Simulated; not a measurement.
Relaxed-ion elastic tensor of CdO (rock salt, Fm-3m) in GPa (Voigt order), PBE (plane waves, PAW); density 7.87 g/cm³, 13.55 Å³ per atom.

```
 179  99.2  99.2   0.0   0.0   0.0
99.2   179  99.2   0.0   0.0   0.0
99.2  99.2   179   0.0   0.0   0.0
 0.0   0.0   0.0  47.2   0.0   0.0
 0.0   0.0   0.0   0.0  47.2   0.0
 0.0   0.0   0.0   0.0   0.0  47.2
```

Problem. Is the crystal mechanically stable?

Solution. Yes: the smallest eigenvalue of C is 47.2 GPa.

Problem. Work out the Voigt, Reuss and Hill averages.

Solution. K_V = 126, K_R = 126, K_H = 126; G_V = 44.4, G_R = 44.1, G_H = 44.2 GPa.

Problem. Give Young's modulus, Poisson's ratio, Pugh's ratio and the universal anisotropy index.

Solution. E = 9KG/(3K + G) = 119 GPa; ν = 0.34; K/G = 2.85 (ductile by the Pugh limit of 1.75); A_U = 5G_V/G_R + K_V/K_R − 6 = 0.03.

Problem. Estimate the sound speeds and the Debye temperature.

Solution. v_l = √((K + 4G/3)/ρ) = 4850 m/s, v_t = √(G/ρ) = 2370 m/s, mean 2660 m/s; Θ = (h/k)(3n/4πV)^(1/3) v_m = 333 K.

Problem. Give the Zener ratio and Young's modulus along [100], [110] and [111].

Solution. A = 2C44/(C11 − C12) = 1.18; 1/E = S11 − 2(S11 − S12 − S44/2)Γ with Γ = 0, 1/4, 1/3 gives 109, 121, 126 GPa.

Problem. Solve the Christoffel equation for the three sound speeds along [100], [110], [111].

Solution. Eigenvalues of C_ijkl n_j n_l equal ρv². In km/s, slowest first: [100] 2.45, 2.45, 4.78; [110] 2.26, 2.45, 4.87; [111] 2.32, 2.32, 4.90.

The cell was relaxed with PBE under the symmetry of its start; of distortions, only those at the zone centre were tested. The measured gap is 0.84 eV (lower of two indirect gaps; 0 K or low temperature; 100 K; as given in E. Menéndez-Proupin, G. Gutiérrez, E. Palmero et al., Physical Review B (2004), arXiv:cond-mat/0405700), which this level misses. As this level gives no gap, shear constants depend on the k-mesh and smearing (Fermi–Dirac, 0.1 eV here).

Potentials: the later of the program's two PAW sets.
